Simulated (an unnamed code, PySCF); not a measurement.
System: NH (charge 0, triplet). SMILES: [NH]
Geometry: optimised at B3LYP-D3(BJ)/def2-TZVP (unnamed code).

PBE beside other levels, property by property. Cores are frozen in the correlated levels unless marked. Open shells are spin-unrestricted. No spin-orbit coupling. Non-relativistic. CBS(X,Y): correlation extrapolated as X^-3; Hartree-Fock from the larger set (for Q and 5 zeta extrapolated as (X+1)exp(-9√X)). Rows marked 298 K are enthalpies with B3LYP-D3(BJ) harmonic zero-point and thermal terms from PySCF. Enthalpies of formation rest on the atoms' values in the G2/97 table (older ones for B and Si), with no core term in the frozen-core levels. Vertical energies are electronic, to the SCF solution reached for that spin. Anions need diffuse functions, of which def2-TZVPD holds fewer than the aug- sets. The coupled-cluster column (unnamed code) is a level with limits of its own: (a) CCSD(T)/CBS(aug-cc-pVTZ,aug-cc-pVQZ); (b) CCSD(T)/CBS(cc-pVQZ,cc-pV5Z).

| property | PBE/def2-TZVPD (unnamed code) | B3LYP-D3(BJ)/def2-TZVPD (unnamed code + dftd3) | PBE0/def2-TZVPD (unnamed code) | wB97X-V/def2-TZVPD (unnamed code) | coupled cluster | measured |
|---|---|---|---|---|---|---|
| vertical electron affinity to the doublet (eV) | 0.21 | 0.21 | -0.02 | 0.07 | 0.33 (a) | - |
| enthalpy of formation at 298 K by atomisation (kcal/mol) | 80.6 | 81.0 | 84.0 | 84.1 | 86.0 (b) | 85.2 |

Measured values: G2/97 table in ASE (Curtiss et al.); they hold spin-orbit effects, which all levels lack, and core correlation, which the frozen-core levels lack. This is an older compilation, not checked against later work.

As the rows show:
- vertical electron affinity to the doublet: PBE lies 0.12 eV below coupled cluster.
- enthalpy of formation at 298 K by atomisation: PBE lies 4.6 kcal/mol below the measured value.
